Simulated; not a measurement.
# CHSi (quartet): trial inputs and their diagnosis

3 inputs are run for CHSi (quartet) as typed; the log has to tell whether the result can be used and what must change.

Program: an electronic-structure code, Gaussian basis. Level of theory: the settings change from run to run. These are calculated values, not measurements.

18 further runs of the same task are left out: 6 that didn't finish, 12 set aside as unsound or not needed.

## (1) What is computed

The geometry is a PBE0/def2-TZVP stationary point (not a proven minimum).

3 atoms, charge 0, spin multiplicity 4.

Atoms are counted from 1 here; the program's logs count them from 0.

Bond lengths: Si1–C2 1.893 Å, C2–H3 1.096 Å. Angles: Si1–C2–H3 133.1°.

## (2) Try 1

File in.yaml:

```yaml
crystal:
  periodic: [false, false, false]
  atoms:
    - {symbol: Si, position_ang: [0.000000, 0.032553, 0.617233]}
    - {symbol: C, position_ang: [0.000000, -0.127023, -1.268554]}
    - {symbol: H, position_ang: [0.000000, 0.606549, -2.082531]}
basis:
  gaussian: {orbitals: 6-31G, fitting: {mean_field: def2-universal-jkfit}}
magnetization: {spin_polarized: false, initial_magnetization: 3}
correlation: {method: fic_mrcisd_q, electrons: all, active_space: {window: {electrons: 5, orbitals: 5}, places: [1, 2]}}
```

Command:

```sh
$ dft run in.yaml --threads 1 --pin off --events-out ev --progress --plain --max-ram 2393MiB
```

Log:

```text
Error: invalid value for `correlation.active_space`: name one of window, places and ras
```

Wall time 0.03 s (1 thread of Intel Xeon 6975P-C, shared host).

**Diagnosis.** The run was refused. The active space is defined twice. Fix: keep one definition.

## (3) Try 2

File in.yaml:

```yaml
crystal:
  periodic: [false, false, false]
  atoms:
    - {symbol: Si, position_ang: [0.000000, 0.032553, 0.617233]}
    - {symbol: C, position_ang: [0.000000, -0.127023, -1.268554]}
    - {symbol: H, position_ang: [0.000000, 0.606549, -2.082531]}
basis:
  gaussian: {orbitals: 6-31G}
magnetization: {spin_polarized: true, initial_magnetization: 4}
correlation: {method: ccsd, electrons: outside_noble_gas}
scf: {omitted_lower_state_checks: [cluster_reference]}
```

Same command.

Log:

```text
Error: a molecule whose nuclei and cores have a total charge of 21 cannot have a net charge of 0 together with 4 unpaired electrons
```

It took 0.03 s on 1 thread of Intel Xeon 6975P-C, shared host.

What is wrong: The run was refused. The number of unpaired electrons doesn't fit the electron count. To mend it, make charge and initial_magnetization agree.

## (4) Try 3

File in.yaml:

```yaml
crystal:
  periodic: [false, false, false]
  atoms:
    - {symbol: Si, position_ang: [0.300000, 0.172977, -1.218554]}
    - {symbol: C, position_ang: [0.000000, -0.127023, -1.268554]}
    - {symbol: H, position_ang: [0.000000, 0.606549, -2.082531]}
basis:
  gaussian: {orbitals: 6-31G}
magnetization: {spin_polarized: false, initial_magnetization: 3}
correlation: {active_space: {window: {electrons: 9, orbitals: 6}}}
```

The command is unchanged.

Log:

```text
Functional definition: HF
  name "HF"
  cite "Fock, Z. Phys. 61, 126 (1930) doi:10.1007/BF01340294"
  parent pbe
  exchange = exact_x
  correlation = 0
305 factors; integrals over basis functions are off by at most 1.5e-4 eV
mean field evaluation 1: about -8458.2877 eV, gradient 2.7e1 eV
mean field evaluation 2: about -8458.4465 eV, gradient 2.7e1 eV
mean field evaluation 4: about -8461.5385 eV, gradient 1.7e0 eV
mean field evaluation 8: about -8461.5551 eV, gradient 1.1e-6 eV
mean field -8461.55510591 eV, -310.9564146941 hartree, gradient 1.1e-6 eV, S^2 3.750000; 0 other end points of the search recorded, 0 dependent functions left out
reference -8461.55510591 eV, -310.9564146941 hartree; 12, 9 occupied and 12, 15 virtual orbitals, 305 factors
state -8461.63234837 eV, -310.9592533023 hartree
Total energy: -8461.63234837 eV, -310.9592533023 hartree
```

It took 0.57 s on 1 thread of Intel Xeon 6975P-C, shared host.

Diagnosis: The run converged, which proves nothing about the input. One atom lies on top of another. The shortest distance is 0.43 Å, against 1.10 Å in the geometry of step 1. Its energy belongs to another geometry. Fix: restore its position.

## (5) How the runs ended

```
try                level      ended                                                            cause    time
  1  MRCISD+Q(5,5)/6-31G    refused                                the active space is defined twice  0.03 s
  2    CCSD on UHF/6-31G    refused  the number of unpaired electrons doesn't fit the electron count  0.03 s
  3    CASSCF(9,6)/6-31G  converged                                  one atom lies on top of another  0.57 s
```

2 refused, 1 converged. The input that converges on a wrong geometry or spin is the dangerous one: no error points at it, so geometry and ⟨S²⟩ have to be checked.
